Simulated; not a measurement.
# P2H4 (triplet): correlated methods under varied settings at a displaced geometry (v2)

What do other methods and options give for P2H4 (triplet) at this geometry, and how long do they take?

Method: the settings change from run to run; program: unnamed code, Gaussian basis.

27 further runs of the same task are left out: 4 for a known fault of the program, 6 that didn't finish, 17 set aside as unsound or not needed.

## (1) The system

The geometry is a PBE0/def2-TZVP stationary point (not a proven minimum) with its atoms shifted at random (size 0.100 Å).

6 atoms, charge 0, spin multiplicity 3.

Atoms are counted from 1 here; the program's logs count them from 0.

Bond lengths: P1–H3 1.434 Å, P1–H4 1.501 Å, P2–H5 1.399 Å, P2–H6 1.231 Å. Angles: H3–P1–H4 91.3°, H5–P2–H6 93.0°.

## (2) MP2 on ROHF/6-31G*

in.yaml

```yaml
crystal:
  periodic: [false, false, false]
  atoms:
    - {symbol: P, position_ang: [0.080502, 0.075838, 1.478625]}
    - {symbol: P, position_ang: [-0.085879, -0.092225, -1.522790]}
    - {symbol: H, position_ang: [-0.006749, 0.312517, 2.890538]}
    - {symbol: H, position_ang: [0.072245, -1.409840, 1.691928]}
    - {symbol: H, position_ang: [1.005034, 0.777606, -1.621717]}
    - {symbol: H, position_ang: [-0.905305, 0.823302, -1.603580]}
basis:
  gaussian: {orbitals: "6-31G*"}
magnetization: {spin_polarized: false, initial_magnetization: 2}
hamiltonian: {pseudopotentials: {relativity: none}}
correlation: {method: mp2, electrons: valence}
output: {forces: true}
```

Command:

```
dft run in.yaml --threads 1 --pin off --events-out ev --progress --plain --max-ram 2393MiB
```

The log of the run:

```text
Functional definition: HF
  name "HF"
  cite "Fock, Z. Phys. 61, 126 (1930) doi:10.1007/BF01340294"
  parent pbe
  exchange = exact_x
  correlation = 0
458 factors; integrals over basis functions are off by at most 1.0e-3 eV
mean field evaluation 1: about -18602.1163 eV, gradient 1.2e1 eV
mean field evaluation 2: about -18602.1582 eV, gradient 1.2e1 eV
mean field evaluation 4: about -18603.2946 eV, gradient 1.3e0 eV
mean field evaluation 8: about -18603.3101 eV, gradient 2.9e-1 eV
mean field evaluation 16: about -18599.0339 eV, gradient 4.4e0 eV
mean field -18603.31160969 eV, -683.6590918785 hartree, gradient 8.1e-6 eV, S^2 2.000000; 1 other end points of the search recorded, 0 dependent functions left out
10 core orbitals not correlated: weight in the atoms' cores, before any rotation towards them, 1.000 or more for the frozen orbitals, at most 0.000 for the correlated occupied ones
reference -18603.31160969 eV, -683.6590918785 hartree; 8, 6 occupied and 28, 30 virtual orbitals, 458 factors
second order -4.90167333 eV of doubles, -0.13906362 eV of singles
the calculation of the forces begins
mean field evaluation 32: about -18603.2604 eV, gradient 1.8e-1 eV
Total energy: -18608.35234663 eV, -683.8443355445 hartree
Atom 0 at     0.080502     0.075838     1.478625 Å, force    -0.152072    -1.603726     0.922502 eV/Å
Atom 1 at    -0.085879    -0.092225    -1.522790 Å, force     4.192161    -5.209256     0.000523 eV/Å
Atom 2 at    -0.006749     0.312517     2.890538 Å, force     0.089600     0.090907    -0.181941 eV/Å
Atom 3 at     0.072245    -1.409840     1.691928 Å, force     0.025630     1.549382    -0.332349 eV/Å
Atom 4 at     1.005034     0.777606    -1.621717 Å, force     0.387133     0.213690    -0.037366 eV/Å
Atom 5 at    -0.905305     0.823302    -1.603580 Å, force    -4.542452     4.959003    -0.371368 eV/Å
Dipole moment:    -0.017808     0.144763     0.210392 e Å
```

Wall time 2.9 s (1 thread of Intel Xeon at 2.50GHz, shared host).

## (3) CCSD/def2-SVP

Edit in.yaml of step 2 so:

```diff
@@ -10,6 +10,5 @@
 basis:
-  gaussian: {orbitals: "6-31G*"}
+  gaussian: {orbitals: def2-SVP}
 magnetization: {spin_polarized: false, initial_magnetization: 2}
-hamiltonian: {pseudopotentials: {relativity: none}}
-correlation: {method: mp2, electrons: valence}
-output: {forces: true}
+hamiltonian: {xc: {name: PBE}}
+correlation: {method: ccsd, electrons: outside_noble_gas}
```

Same command.

The log of the run, shortened:

```text
Functional definition: PBE
  name "PBE"
  cite "Perdew, Burke & Ernzerhof, Phys. Rev. Lett. 77, 3865 (1996) doi:10.1103/PhysRevLett.77.3865"
  parent pbe
[...]
531 factors; integrals over basis functions are off by at most 1.6e-3 eV
[...]
mean field -18624.39717815 eV, -684.4339722271 hartree, gradient 8.2e-6 eV, S^2 2.000000; 0 other end points of the search recorded, 0 dependent functions left out
10 core orbitals not correlated: weight in the atoms' cores, before any rotation towards them, 1.000 or more for the frozen orbitals, at most 0.000 for the correlated occupied ones
reference -18598.07746521 eV, -683.4667406168 hartree; 8, 6 occupied and 38, 40 virtual orbitals, 531 factors
second order -6.31126572 eV of doubles, -0.43078333 eV of singles
cycle   1  -7.56454905 eV  change   -8.2e-1 eV  update   6.7e-2
[...]
cycle  10  -7.89160527 eV  change   -1.5e-6 eV  update   1.6e-5
Total energy: -18605.96907048 eV, -683.7567517613 hartree
```

Wall time 6 s (1 thread of Intel Xeon at 2.50GHz, shared host).

From the report: correlation -7.8916 eV; T1 0.028; largest double amplitude 0.04. The orbitals are Kohn-Sham ones, so correlation energy and T1 don't compare with those on Hartree-Fock orbitals.

## (4) CCSD/def2-SVP

Edit in.yaml of step 3 so:

```diff
@@ -12,3 +12,3 @@
 magnetization: {spin_polarized: false, initial_magnetization: 2}
-hamiltonian: {xc: {name: PBE}}
+hamiltonian: {xc: {name: r2SCAN}}
 correlation: {method: ccsd, electrons: outside_noble_gas}
```

Same command.

The log of the run, shortened:

```text
Functional definition: r2SCAN
  name "r2SCAN"
  cite "Furness, Kaplan, Ning, Perdew & Sun, J. Phys. Chem. Lett. 11, 8208 (2020) doi:10.1021/acs.jpclett.0c02405"
  cite "Furness, Kaplan, Ning, Perdew & Sun, J. Phys. Chem. Lett. 11, 9248 (2020) doi:10.1021/acs.jpclett.0c03077"
  parent r2scan
[...]
531 factors; integrals over basis functions are off by at most 1.6e-3 eV
[...]
mean field -18631.93813087 eV, -684.7110971281 hartree, gradient 3.2e-6 eV, S^2 2.000000; 0 other end points of the search recorded, 0 dependent functions left out
10 core orbitals not correlated: weight in the atoms' cores, before any rotation towards them, 1.000 or more for the frozen orbitals, at most 0.000 for the correlated occupied ones
reference -18598.26071534 eV, -683.4734749349 hartree; 8, 6 occupied and 38, 40 virtual orbitals, 531 factors
second order -6.26493975 eV of doubles, -0.35455152 eV of singles
cycle   1  -7.46548450 eV  change   -8.4e-1 eV  update   6.7e-2
[...]
cycle  10  -7.78896763 eV  change   -1.6e-6 eV  update   1.5e-5
Total energy: -18606.04968298 eV, -683.7597142159 hartree
```

It took 9 s on 1 thread of Intel Xeon at 2.50GHz, shared host.

From the report: correlation -7.7890 eV; T1 0.025; largest double amplitude 0.04. The orbitals are Kohn-Sham ones, so correlation energy and T1 don't compare with those on Hartree-Fock orbitals.

## (5) CCSD(T) on ROHF/cc-pVDZ

Edit in.yaml of step 4 so:

```diff
@@ -10,5 +10,4 @@
 basis:
-  gaussian: {orbitals: def2-SVP}
+  gaussian: {orbitals: cc-pVDZ}
 magnetization: {spin_polarized: false, initial_magnetization: 2}
-hamiltonian: {xc: {name: r2SCAN}}
-correlation: {method: ccsd, electrons: outside_noble_gas}
+correlation: {method: ccsd_t, electrons: valence}
```

The command is unchanged.

The log of the run, shortened:

```text
Functional definition: HF
  name "HF"
  cite "Fock, Z. Phys. 61, 126 (1930) doi:10.1007/BF01340294"
  parent pbe
[...]
559 factors; integrals over basis functions are off by at most 1.4e-3 eV
[...]
mean field -18604.49165722 eV, -683.7024578254 hartree, gradient 1.6e-6 eV, S^2 2.000000; 3 other end points of the search recorded, 0 dependent functions left out
determinant -18604.49165722 eV, -683.7024578254 hartree, with singles and doubles -18612.11443874 eV, -683.9825898793 hartree
determinant -18601.27778649 eV, -683.5843502546 hartree, with singles and doubles -18608.99048602 eV, -683.8677867345 hartree
determinant -18601.25872289 eV, -683.5836496800 hartree, with singles and doubles -18608.98972274 eV, -683.8677586843 hartree
10 core orbitals not correlated: weight in the atoms' cores, before any rotation towards them, 1.000 or more for the frozen orbitals, at most 0.000 for the correlated occupied ones
reference -18604.49165722 eV, -683.7024578254 hartree; 8, 6 occupied and 38, 40 virtual orbitals, 559 factors
second order -6.13779603 eV of doubles, -0.14733288 eV of singles
cycle   1  -7.62277421 eV  change    7.3e-6 eV  update   6.0e-4
[...]
cycle   8  -7.62288507 eV  change    6.1e-6 eV  update   2.0e-6
perturbative correction -0.17642260 eV, -0.0064834109 hartree
Total energy: -18612.29096489 eV, -683.9890770958 hartree
```

Run time: 12 s. Hardware: 1 thread of Intel Xeon at 2.50GHz, shared host.

From the report: correlation -7.7993 eV; T1 0.019; largest double amplitude 0.04.

## (6) HF/cc-pVDZ

Edit in.yaml of step 5 so:

```diff
@@ -12,2 +12,5 @@
 magnetization: {spin_polarized: false, initial_magnetization: 2}
-correlation: {method: ccsd_t, electrons: valence}
+hamiltonian: {xc: hf}
+accuracy: high
+scf: {lower_state_search: full}
+output: {forces: true, orbitals: {seedname: orbitals}}
```

The command is unchanged.

The log of the run, shortened:

```text
Functional definition: HF
  name "HF"
  cite "Fock, Z. Phys. 61, 126 (1930) doi:10.1007/BF01340294"
  parent pbe
[...]
1229 factors; integrals over basis functions are off by at most 3.7e-9 eV
[...]
mean field -18604.49174082 eV, -683.7024608978 hartree, gradient 1.4e-8 eV, S^2 2.000000; 5 other end points of the search recorded, 0 dependent functions left out
[...]
reference -18604.49174082 eV, -683.7024608978 hartree; 18, 16 occupied and 38, 40 virtual orbitals, 1229 factors
Total energy: -18604.49174082 eV, -683.7024608978 hartree
Atom 0 at     0.080502     0.075838     1.478625 Å, force    -0.144133    -1.561768     1.217236 eV/Å
Atom 1 at    -0.085879    -0.092225    -1.522790 Å, force     4.161633    -5.259595    -0.323745 eV/Å
Atom 2 at    -0.006749     0.312517     2.890538 Å, force     0.093952     0.115664    -0.129833 eV/Å
Atom 3 at     0.072245    -1.409840     1.691928 Å, force     0.024513     1.528180    -0.384700 eV/Å
Atom 4 at     1.005034     0.777606    -1.621717 Å, force     0.501779     0.221759    -0.029349 eV/Å
Atom 5 at    -0.905305     0.823302    -1.603580 Å, force    -4.637744     4.955759    -0.349609 eV/Å
Dipole moment:    -0.019503     0.118980     0.155785 e Å
```

Wall time 11 s (1 thread of Intel Xeon at 2.50GHz, shared host).

## (7) CCSD on ROHF/cc-pVDZ

Edit in.yaml of step 6 so:

```diff
@@ -12,5 +12,4 @@
 magnetization: {spin_polarized: false, initial_magnetization: 2}
-hamiltonian: {xc: hf}
+correlation: {method: ccsd, electrons: outside_noble_gas}
 accuracy: high
-scf: {lower_state_search: full}
-output: {forces: true, orbitals: {seedname: orbitals}}
+output: {forces: true}
```

The command is unchanged.

The log of the run, shortened:

```text
Functional definition: HF
  name "HF"
  cite "Fock, Z. Phys. 61, 126 (1930) doi:10.1007/BF01340294"
  parent pbe
[...]
1229 factors; integrals over basis functions are off by at most 3.7e-9 eV
[...]
mean field -18604.49174082 eV, -683.7024608978 hartree, gradient 1.4e-8 eV, S^2 2.000000; 3 other end points of the search recorded, 0 dependent functions left out
determinant -18604.49174082 eV, -683.7024608978 hartree, with singles and doubles -18612.11452090 eV, -683.9825928989 hartree
determinant -18601.27787812 eV, -683.5843536221 hartree, with singles and doubles -18608.99057905 eV, -683.8677901533 hartree
determinant -18601.25880314 eV, -683.5836526292 hartree, with singles and doubles -18608.98980302 eV, -683.8677616348 hartree
10 core orbitals not correlated: weight in the atoms' cores, before any rotation towards them, 1.000 or more for the frozen orbitals, at most 0.000 for the correlated occupied ones
reference -18604.49174082 eV, -683.7024608978 hartree; 8, 6 occupied and 38, 40 virtual orbitals, 1229 factors
second order -6.13783589 eV of doubles, -0.14733269 eV of singles
cycle   1  -7.62277299 eV  change    7.1e-6 eV  update   6.0e-4
[...]
cycle  20  -7.62288488 eV  change  -1.2e-11 eV  update   1.2e-9
[...]
Total energy: -18612.11462570 eV, -683.9825967500 hartree
Atom 0 at     0.080502     0.075838     1.478625 Å, force    -0.126905    -1.230490     0.559513 eV/Å
Atom 1 at    -0.085879    -0.092225    -1.522790 Å, force     4.061155    -5.640821    -0.042998 eV/Å
Atom 2 at    -0.006749     0.312517     2.890538 Å, force     0.072398     0.079476     0.150430 eV/Å
Atom 3 at     0.072245    -1.409840     1.691928 Å, force     0.019268     1.219317    -0.256475 eV/Å
Atom 4 at     1.005034     0.777606    -1.621717 Å, force     0.626012     0.439739    -0.045189 eV/Å
Atom 5 at    -0.905305     0.823302    -1.603580 Å, force    -4.651928     5.132779    -0.365280 eV/Å
Dipole moment:    -0.016972     0.110425     0.159054 e Å
```

It took 43 s on 1 thread of Intel Xeon at 2.50GHz, shared host; peak memory 0.33 GiB.

From the report: correlation -7.6229 eV; T1 0.019; largest double amplitude 0.04.

## (8) MRCISD+Q(relaxed)(12,8)/6-31G

Edit in.yaml of step 7 so:

```diff
@@ -10,6 +10,5 @@
 basis:
-  gaussian: {orbitals: cc-pVDZ}
+  gaussian: {orbitals: 6-31G}
 magnetization: {spin_polarized: false, initial_magnetization: 2}
-correlation: {method: ccsd, electrons: outside_noble_gas}
-accuracy: high
-output: {forces: true}
+correlation: {method: fic_mrcisd_q_relaxed, electrons: outside_noble_gas, active_space: {window: {electrons: 12, orbitals: 8}, states: [{multiplicity: 3, weights: [1, 0.5]}, {multiplicity: 5, weights: [1]}], root: 0}}
+scf: {lower_state_search: off}
```

Same command.

The log of the run, shortened:

```text
Functional definition: HF
  name "HF"
  cite "Fock, Z. Phys. 61, 126 (1930) doi:10.1007/BF01340294"
  parent pbe
[...]
716 factors; integrals over basis functions are off by at most 6.4e-8 eV
[...]
mean field -18601.28745073 eV, -683.5847054088 hartree, gradient 1.7e-6 eV, S^2 2.000000; 0 other end points of the search recorded, 0 dependent functions left out
reference -18601.28745073 eV, -683.5847054088 hartree; 18, 16 occupied and 16, 18 virtual orbitals, 716 factors
state -18601.71368763 eV, -683.6003693258 hartree
state -18598.67803290 eV, -683.4888110725 hartree
contracted CI cycle   1: correlation -0.00000000 eV, -0.0000000000 hartree, residual 1.20e1 eV
contracted CI cycle   2: correlation -2.89647816 eV, -0.1064436090 hartree, residual 2.24e0 eV
contracted CI cycle   3: correlation -3.02078814 eV, -0.1110119166 hartree, residual 6.74e-1 eV
[...]
contracted CI cycle   4: correlation -2.99819535 eV, -0.1101816467 hartree, residual 2.54e-1 eV
contracted CI cycle   5: correlation -3.00025083 eV, -0.1102571845 hartree, residual 9.81e-2 eV
contracted CI cycle   6: correlation -3.00064925 eV, -0.1102718262 hartree, residual 5.58e-2 eV
contracted CI cycle   7: correlation -3.00079256 eV, -0.1102770927 hartree, residual 3.16e-2 eV
contracted CI cycle   8: correlation -3.00082859 eV, -0.1102784168 hartree, residual 1.30e-2 eV
contracted CI cycle   9: correlation -3.00083344 eV, -0.1102785948 hartree, residual 5.28e-3 eV
contracted CI cycle  10: correlation -3.00083423 eV, -0.1102786239 hartree, residual 1.85e-3 eV
contracted CI cycle  11: correlation -3.00083434 eV, -0.1102786278 hartree, residual 6.46e-4 eV
state -18595.10041787 eV, -683.3573361448 hartree; corrected -18598.35491389 eV, -683.4769366678 hartree
Total energy: -18604.97528166 eV, -683.7202306959 hartree
Checks for a lower state left out: stability, starts, cluster_reference, orbital_swaps, neighbouring_geometries, increment
```

Run time: 21 s. Hardware: 1 thread of Intel Xeon at 2.50GHz, shared host; peak memory 0.29 GiB.

From the report: 784 determinants; active occupations (of the averaged states) 2.00, 2.00, 1.98, 1.92, 1.48, 1.14, 1.07, 0.43.

## (9) MP2 on UHF/cc-pVDZ

in.yaml

```yaml
crystal:
  periodic: [false, false, false]
  atoms:
    - {symbol: P, position_ang: [0.080502, 0.075838, 1.478625]}
    - {symbol: P, position_ang: [-0.085879, -0.092225, -1.522790]}
    - {symbol: H, position_ang: [-0.006749, 0.312517, 2.890538]}
    - {symbol: H, position_ang: [0.072245, -1.409840, 1.691928]}
    - {symbol: H, position_ang: [1.005034, 0.777606, -1.621717]}
    - {symbol: H, position_ang: [-0.905305, 0.823302, -1.603580]}
basis:
  gaussian: {orbitals: cc-pVDZ, fitting: {mean_field: def2-universal-jkfit}}
magnetization: {spin_polarized: true, initial_magnetization: 2}
correlation: {method: mp2, electrons: valence}
output: {forces: true}
```

Same command.

The log of the run, shortened:

```text
Functional definition: HF
  name "HF"
  cite "Fock, Z. Phys. 61, 126 (1930) doi:10.1007/BF01340294"
  parent pbe
[...]
328 factors; integrals over basis functions are off by at most 4.5e-1 eV
[...]
mean field -18604.75075419 eV, -683.7119794637 hartree, gradient 2.0e-6 eV, S^2 2.033796; 0 other end points of the search recorded, 0 dependent functions left out
10 core orbitals not correlated: weight in the atoms' cores, before any rotation towards them, 1.000 or more for the frozen orbitals, at most 0.000 for the correlated occupied ones
reference -18604.75075419 eV, -683.7119794637 hartree; 8, 6 occupied and 38, 40 virtual orbitals, 328 factors
second order -5.98285576 eV of doubles, -0.00000000 eV of singles
[...]
Total energy: -18610.73360995 eV, -683.9318453575 hartree
Atom 0 at     0.080502     0.075838     1.478625 Å, force    -0.142749    -1.394359     0.657401 eV/Å
Atom 1 at    -0.085879    -0.092225    -1.522790 Å, force     4.118464    -5.494105     0.009600 eV/Å
Atom 2 at    -0.006749     0.312517     2.890538 Å, force     0.081812     0.068697     0.017597 eV/Å
Atom 3 at     0.072245    -1.409840     1.691928 Å, force     0.021436     1.385195    -0.283463 eV/Å
Atom 4 at     1.005034     0.777606    -1.621717 Å, force     0.530535     0.357522    -0.038322 eV/Å
Atom 5 at    -0.905305     0.823302    -1.603580 Å, force    -4.609498     5.077049    -0.362813 eV/Å
Dipole moment:    -0.014757     0.113051     0.173130 e Å
```

Wall time 1.9 s (1 thread of Intel Xeon at 2.50GHz, shared host).

From the report: ⟨S²⟩ of the determinant 2.034 (pure triplet: 2.00).

## (10) BCCD(T) on UHF/cc-pVDZ

Edit in.yaml of step 9 so:

```diff
@@ -10,5 +10,5 @@
 basis:
-  gaussian: {orbitals: cc-pVDZ, fitting: {mean_field: def2-universal-jkfit}}
+  gaussian: {orbitals: cc-pVDZ}
 magnetization: {spin_polarized: true, initial_magnetization: 2}
-correlation: {method: mp2, electrons: valence}
-output: {forces: true}
+correlation: {method: bccd_t, electrons: valence}
+scf: {lower_state_search: off}
```

Same command.

The log of the run, shortened:

```text
Functional definition: HF
  name "HF"
  cite "Fock, Z. Phys. 61, 126 (1930) doi:10.1007/BF01340294"
  parent pbe
[...]
559 factors; integrals over basis functions are off by at most 1.4e-3 eV
[...]
mean field -18604.75071914 eV, -683.7119781756 hartree, gradient 2.7e-6 eV, S^2 2.033796; 0 other end points of the search recorded, 0 dependent functions left out
10 core orbitals not correlated: weight in the atoms' cores, before any rotation towards them, 1.000 or more for the frozen orbitals, at most 0.000 for the correlated occupied ones
reference -18604.75071914 eV, -683.7119781756 hartree; 8, 6 occupied and 38, 40 virtual orbitals, 559 factors
second order -5.99314894 eV of doubles, -0.00000000 eV of singles
cycle   1  -7.00986943 eV  change    -1.0e0 eV  update   7.4e-2
[...]
cycle  11  -7.36305422 eV  change    1.3e-6 eV  update   1.5e-5
perturbative correction -0.17767344 eV, -0.0065293784 hartree
Total energy: -18612.29144680 eV, -683.9890948058 hartree
Checks for a lower state left out: stability, starts, cluster_reference, orbital_swaps, neighbouring_geometries, increment
```

It took 6.5 s on 1 thread of Intel Xeon at 2.50GHz, shared host.

From the report: ⟨S²⟩ of the determinant 2.034 (pure triplet: 2.00); correlation -7.5407 eV; largest double amplitude 0.04.

## (11) All runs side by side

Where basis and cores are those of an earlier UCCSDT(Q)/cc-pVDZ run (-18612.3325 eV), and the state is the same kind, the miss against it is given.

```csv
level,correlated,functions,energy (eV),from UCCSDT(Q) (meV),time
MP2 on ROHF/6-31G*,valence,46,-18608.3523,,2.9 s
CCSD/def2-SVP (on PBE orbitals),outside noble gas,56,-18605.9691,,6 s
CCSD/def2-SVP (on r2SCAN orbitals),outside noble gas,56,-18606.0497,,9 s
CCSD(T) on ROHF/cc-pVDZ,valence,56,-18612.2910,41.5,12 s
HF/cc-pVDZ,,56,-18604.4917,7840.7,11 s
CCSD on ROHF/cc-pVDZ,outside noble gas,56,-18612.1146,217.9,43 s
"MRCISD+Q(relaxed)(12,8)/6-31G (lowest root of an average)",outside noble gas,34,-18604.9753,,21 s
MP2 on UHF/cc-pVDZ,valence,56,-18610.7336,1598.9,1.9 s
BCCD(T) on UHF/cc-pVDZ,valence,56,-18612.2914,41.0,6.5 s
```

## (12) Results

```
quantity                       value
    runs                           9
quickest   MP2 on UHF/cc-pVDZ, 1.9 s
 slowest  CCSD on ROHF/cc-pVDZ, 43 s
```

What this shows: Total energies in different bases, with other cores or another treatment of relativity can't be set against each other. CCSD on ROHF/cc-pVDZ took 22 times as long as MP2 on UHF/cc-pVDZ; the jobs differ in more than the method. Among the correlated runs with a miss given, it spans +41 to +1599 meV. Hartree-Fock, CASSCF and CASCI lack dynamic correlation by design.
